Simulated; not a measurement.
# BSiNH+ (singlet): one geometry, many settings, part 2 of 2

Gaussian basis; the settings change from run to run. Earlier steps stand in the parts before.

## 7. MP2 on RHF/STO-3G

Input file in.yaml:

```yaml
crystal:
  periodic: [false, false, false]
  atoms:
    - {symbol: N, position_ang: [0.000000, 0.000000, 0.872300]}
    - {symbol: B, position_ang: [0.000000, 0.000000, -0.373400]}
    - {symbol: Si, position_ang: [0.000000, 0.000000, -2.364200]}
    - {symbol: H, position_ang: [0.000000, 0.000000, 1.865300]}
basis:
  gaussian: {orbitals: STO-3G}
total_charge: 1
magnetization: {spin_polarized: false}
correlation: {method: mp2, electrons: valence}
scf: {lower_state_search: light}
```

Run with:

```console
$ dft run in.yaml --threads 1 --pin off --events-out ev --progress --plain --max-ram 2393MiB
```

Output:

```text
Functional definition: HF
  name "HF"
  cite "Fock, Z. Phys. 61, 126 (1930) doi:10.1007/BF01340294"
  parent pbe
  exchange = exact_x
  correlation = 0
235 factors; integrals over basis functions are off by at most 9.0e-5 eV
mean field evaluation 1: about -9898.8257 eV, gradient 4.3e1 eV
mean field evaluation 2: about -9898.8440 eV, gradient 4.3e1 eV
mean field evaluation 4: about -9906.0229 eV, gradient 5.5e0 eV
mean field evaluation 8: about -9906.2562 eV, gradient 1.4e-4 eV
mean field -9906.24997903 eV, -364.0479720318 hartree, gradient 2.5e-6 eV, S^2 0.000000; 0 other end points of the search recorded, 0 dependent functions left out; unrestricted orbitals would lower it
mean field evaluation 16: about -9906.2293 eV, gradient 2.1e0 eV
7 core orbitals not correlated: weight in the atoms' cores, before any rotation towards them, 1.000 or more for the frozen orbitals, at most 0.000 for the correlated occupied ones
reference -9906.24997903 eV, -364.0479720318 hartree; 6, 6 occupied and 7, 7 virtual orbitals, 235 factors
second order -4.39422765 eV of doubles, -0.00000000 eV of singles
Total energy: -9910.64420667 eV, -364.2094569194 hartree
```

It took 0.71 s on 1 thread of Intel Xeon at 2.50GHz, shared host.

## 8. CCSD/cc-pVDZ

Changes to in.yaml since step 7:

```diff
@@ -8,6 +8,6 @@
 basis:
-  gaussian: {orbitals: STO-3G}
+  gaussian: {orbitals: cc-pVDZ}
 total_charge: 1
 magnetization: {spin_polarized: false}
-correlation: {method: mp2, electrons: valence}
-scf: {lower_state_search: light}
+hamiltonian: {xc: {name: PBE0}}
+correlation: {method: ccsd, electrons: valence}
```

Launched as before.

Output:

```text
Functional definition: PBE0
  name "PBE0"
  cite "Adamo & Barone, J. Chem. Phys. 110, 6158 (1999) doi:10.1063/1.478522"
  cite "Perdew, Burke & Ernzerhof, Phys. Rev. Lett. 77, 3865 (1996) doi:10.1103/PhysRevLett.77.3865"
  parent pbe
  parameter a = 0.25
  parameter kappa = 0.804
  parameter beta = 0.06672455060314922
  exchange = (1 - a)*pbe_x(kappa = kappa, mu = beta*pi^2/3) + a*exact_x
  correlation = pbe_c(beta = beta)
498 factors; integrals over basis functions are off by at most 1.2e-3 eV
mean field evaluation 1: about -10025.5822 eV, gradient 8.7e1 eV
mean field evaluation 2: about -10025.5803 eV, gradient 8.7e1 eV
mean field evaluation 4: about -10040.2948 eV, gradient 2.6e1 eV
mean field evaluation 8: about -10043.8343 eV, gradient 1.2e-1 eV
mean field evaluation 16: about -10043.8341 eV, gradient 9.9e-7 eV
mean field evaluation 32: about -10022.9629 eV, gradient 2.6e1 eV
mean field -10043.83412782 eV, -369.1040962422 hartree, gradient 9.8e-7 eV, S^2 0.000000; 2 other end points of the search recorded, 0 dependent functions left out
7 core orbitals not correlated: weight in the atoms' cores, before any rotation towards them, 1.000 or more for the frozen orbitals, at most 0.000 for the correlated occupied ones
reference -10021.81760499 eV, -368.2950039514 hartree; 6, 6 occupied and 38, 38 virtual orbitals, 498 factors
second order -8.87257261 eV of doubles, -0.30254324 eV of singles
cycle   1  -8.57824819 eV  change    5.8e-1 eV  update   1.9e-1
cycle   2  -9.04511482 eV  change   -4.7e-1 eV  update   1.3e-1
cycle   3  -9.25175521 eV  change   -2.1e-1 eV  update   2.4e-2
cycle   4  -9.27876301 eV  change   -2.7e-2 eV  update   1.1e-2
cycle   5  -9.27938750 eV  change   -6.2e-4 eV  update   3.6e-3
cycle   6  -9.28368221 eV  change   -4.3e-3 eV  update   1.7e-3
cycle   7  -9.28383520 eV  change   -1.5e-4 eV  update   5.4e-4
cycle   8  -9.28398123 eV  change   -1.5e-4 eV  update   2.3e-4
cycle   9  -9.28412067 eV  change   -1.4e-4 eV  update   9.6e-5
cycle  10  -9.28409366 eV  change    2.7e-5 eV  update   2.6e-5
cycle  11  -9.28408734 eV  change    6.3e-6 eV  update   1.3e-5
Total energy: -10031.10169233 eV, -368.6361878682 hartree
```

Run time: 4.7 s. Hardware: 1 thread of Intel Xeon at 2.50GHz, shared host.

From the report: correlation -9.2841 eV; T1 0.015; largest double amplitude 0.07. The orbitals are Kohn-Sham ones, so correlation energy and T1 don't compare with those on Hartree-Fock orbitals.

## 9. CISD/6-31++G**

Changes to in.yaml since step 8:

```diff
@@ -8,6 +8,4 @@
 basis:
-  gaussian: {orbitals: cc-pVDZ}
+  gaussian: {orbitals: "6-31++G**"}
 total_charge: 1
-magnetization: {spin_polarized: false}
-hamiltonian: {xc: {name: PBE0}}
-correlation: {method: ccsd, electrons: valence}
+correlation: {active_space: {ras: {orbitals: [6, 0, 54], electrons: 12, max_holes: 2, max_particles: 2}, fixed_orbitals: true}}
```

Launched as before.

Output:

```text
Functional definition: HF
  name "HF"
  cite "Fock, Z. Phys. 61, 126 (1930) doi:10.1007/BF01340294"
  parent pbe
  exchange = exact_x
  correlation = 0
584 factors; integrals over basis functions are off by at most 1.3e-3 eV
mean field evaluation 1: about -10009.0723 eV, gradient 7.0e1 eV
mean field evaluation 2: about -10009.0758 eV, gradient 7.0e1 eV
mean field evaluation 4: about -10020.3824 eV, gradient 1.7e1 eV
mean field evaluation 8: about -10021.7626 eV, gradient 2.7e-1 eV
mean field evaluation 16: about -10014.0621 eV, gradient 1.8e1 eV
mean field -10021.76316076 eV, -368.2930031628 hartree, gradient 3.1e-6 eV, S^2 0.000000; 0 other end points of the search recorded, 0 dependent functions left out
reference -10021.76316076 eV, -368.2930031628 hartree; 13, 13 occupied and 54, 54 virtual orbitals, 584 factors
state -10029.79925043 eV, -368.5883240111 hartree
Total energy: -10029.79925043 eV, -368.5883240111 hartree
```

Run time: 8 s. Hardware: 1 thread of Intel Xeon at 2.50GHz, shared host.

From the report: 43,195 determinants.

## 10. BCCD on RHF/6-31G

Changes to in.yaml since step 9:

```diff
@@ -8,4 +8,5 @@
 basis:
-  gaussian: {orbitals: "6-31++G**"}
+  gaussian: {orbitals: 6-31G}
 total_charge: 1
-correlation: {active_space: {ras: {orbitals: [6, 0, 54], electrons: 12, max_holes: 2, max_particles: 2}, fixed_orbitals: true}}
+magnetization: {spin_polarized: false}
+correlation: {method: bccd, electrons: all}
```

Same command.

Output:

```text
Functional definition: HF
  name "HF"
  cite "Fock, Z. Phys. 61, 126 (1930) doi:10.1007/BF01340294"
  parent pbe
  exchange = exact_x
  correlation = 0
430 factors; integrals over basis functions are off by at most 1.5e-4 eV
mean field evaluation 1: about -10010.3279 eV, gradient 6.2e1 eV
mean field evaluation 2: about -10010.3344 eV, gradient 6.2e1 eV
mean field evaluation 4: about -10019.9236 eV, gradient 1.1e1 eV
mean field evaluation 8: about -10020.5455 eV, gradient 2.0e-1 eV
mean field evaluation 16: about -10020.4870 eV, gradient 2.4e0 eV
mean field evaluation 32: about -10009.7682 eV, gradient 8.5e-1 eV
mean field -10020.54596639 eV, -368.2482720949 hartree, gradient 1.6e-6 eV, S^2 0.000000; 0 other end points of the search recorded, 0 dependent functions left out; unrestricted orbitals would lower it
reference -10020.54596639 eV, -368.2482720949 hartree; 13, 13 occupied and 20, 20 virtual orbitals, 430 factors
second order -5.93933678 eV of doubles, -0.00000000 eV of singles
cycle   1  -5.88617422 eV  change    5.3e-2 eV  update   1.3e-1
cycle   2  -6.20846934 eV  change   -3.2e-1 eV  update   6.3e-2
cycle   3  -6.37798118 eV  change   -1.7e-1 eV  update   3.6e-2
cycle   4  -6.39154192 eV  change   -1.4e-2 eV  update   1.0e-2
cycle   5  -6.39529780 eV  change   -3.8e-3 eV  update   3.7e-3
cycle   6  -6.39716234 eV  change   -1.9e-3 eV  update   1.2e-3
cycle   7  -6.39700095 eV  change    1.6e-4 eV  update   5.9e-4
cycle   8  -6.39648461 eV  change    5.2e-4 eV  update   1.4e-4
cycle   9  -6.39641146 eV  change    7.3e-5 eV  update   7.5e-5
cycle  10  -6.39638940 eV  change    2.2e-5 eV  update   2.4e-5
Total energy: -10026.94235579 eV, -368.4833350696 hartree
```

It took 2.4 s on 1 thread of Intel Xeon at 2.50GHz, shared host.

From the report: correlation -6.3964 eV; largest double amplitude 0.08.

## 11. All runs side by side

```csv
level,correlated,functions,energy (eV),time
HF/6-31G*,,51,-10021.5572,1.1 s
HF/def2-mTZVP,,63,-10022.7013,1.7 s
MP2 on RHF/cc-pVDZ,valence,51,-10030.5287,1.9 s
"NEVPT2(2,3)/STO-3G (excited root 1 of an average)",valence,20,-9907.0138,1.8 s
CCSD(T)/cc-pVDZ (on B3LYP orbitals),outside noble gas,51,-10031.5689,14 s
MP2 on RHF/STO-3G,valence,20,-9910.6442,0.71 s
CCSD/cc-pVDZ (on PBE0 orbitals),valence,51,-10031.1017,4.7 s
CISD/6-31++G**,outside noble gas,67,-10029.7993,8 s
BCCD on RHF/6-31G,all,33,-10026.9424,2.4 s
```

## 12. Outcome

This closing draws on all 2 parts.

| quantity | value |
| --- | --- |
| runs | 9 |
| quickest | MP2 on RHF/STO-3G, 0.71 s |
| slowest | CCSD(T)/cc-pVDZ (on B3LYP orbitals), 14 s |

**Reading.** Total energies in different bases, with other cores or another treatment of relativity can't be set against each other. CCSD(T)/cc-pVDZ (on B3LYP orbitals) took 20 times as long as MP2 on RHF/STO-3G; the jobs differ in more than the method.
